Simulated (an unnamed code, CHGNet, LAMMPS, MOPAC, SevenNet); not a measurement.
# Rock-salt PbS, elastic constant C11

Reference value: 126 GPa (measured, temperature not stated, no zero-point or thermal correction; as tabulated in Oses et al. (2018), arXiv:1811.08464).

```csv
level (code),value (GPa),cell (Å³/atom)
"ionic model fan2014 (rigid ions, LAMMPS)",128,26.19
PM7 semi-empirical Hartree-Fock (MOPAC) (MOPAC),290,27.62
CHGNet-r²SCAN (CHGNet),52.9,26.69
SevenNet-0 (SevenNet),…,27.14
SevenNet-l3i5 (SevenNet),…,27.12
LDA (unnamed code),…,24.97
PBE (unnamed code),125,27.12
PBEsol (unnamed code),148,25.71
r²SCAN (unnamed code),138,26.66
```

Problem. Some entries are withheld; supply them.

Solution. 
- SevenNet-0 (SevenNet), value (GPa): 110
- SevenNet-l3i5 (SevenNet), value (GPa): 116
- LDA (unnamed code), value (GPa): 163

Differences against the reference: ionic model fan2014 +1.6 %, PM7 semi-empirical Hartree-Fock (MOPAC) +130 %, CHGNet-r²SCAN -58 %, SevenNet-0 -12.7 %, SevenNet-l3i5 -7.9 %, LDA +29 %, PBE -0.8 %, PBEsol +17.5 %, r²SCAN +9.5 %.

Leaving aside ionic model fan2014, which can be fitted to such values or carry a doubt: The reference's temperature isn't stated, so close values are not ranked against it. Off by more than 25 % (a bound picked here): PM7 semi-empirical Hartree-Fock (MOPAC) (+130 %), CHGNet-r²SCAN (-58 %), LDA (+29 %).

The reference has no zero-point or thermal correction, while the calculations are for a static lattice, so the differences are not the levels' errors alone. A static lattice is as a rule stiffer than a warm one, by over a tenth in soft solids.  Density-functional levels without +SOC have no spin–orbit coupling. PM7 semi-empirical Hartree-Fock (MOPAC): the method was fitted mainly to molecules. PM7 semi-empirical Hartree-Fock (MOPAC): the run uses a supercell at the zone centre in place of a k mesh. LDA: the solid has no gap at this level, which affects its response. Each level is taken at its own relaxed cell. Cutoffs and k meshes differ between the levels. The unnamed code's density-functional and Hartree–Fock values are scalar-relativistic unless marked +SOC, with PAW data made under PBE.

Empirical potentials (ionic model fan2014) are fitted to chosen data, which need not cover the solid at hand: agreement can be built in, and what lay outside the fit can be far off. Machine-learned potentials (CHGNet-r²SCAN, SevenNet-0, SevenNet-l3i5) are trained on DFT data, which may include these solids.

Differences are worked out from the printed values.
